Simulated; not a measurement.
In plane-wave PAW HSE06, CsPbCl3 in the cubic perovskite structure (Pm-3m) relaxes to a = 5.706 Å. Cs has 12 nearest neighbours from 4.03 Å (cuboctahedral); Pb has 6 nearest neighbours from 2.85 Å (octahedral).

It is gapped at this level: 2.86 eV (direct). The valence maximum lies at R and the conduction minimum at R. Gap from HSE06 with spin–orbit coupling: 1.54 eV (at the special points and the edges found without it).

The bulk modulus is 23.2 GPa. Bader charges are Cs +0.91, Pb +1.36, Cl -0.76 e.

Measured, for comparison: a (Å) 5.605 [high temperature; as given in Roberto L. Moreira, Anderson Dias, Journal of Physics and Chemistry of Solids (2007), arXiv:cond-mat/0703451] against 5.706. The calculation is for a static lattice.

This is a known high-temperature phase of the composition, computed here at zero pressure and temperature. The cell was relaxed with HSE06 under the symmetry of its start; its stability against distortions is not shown here. The hybrid was solved on a coarse mesh, the path and, where they were found, the r²SCAN edge points; its band edges are the extreme levels among these. Scalar-relativistic: spin–orbit coupling is off unless named, which matters more the heavier the elements.

Potentials: the later of the program's two PAW sets.
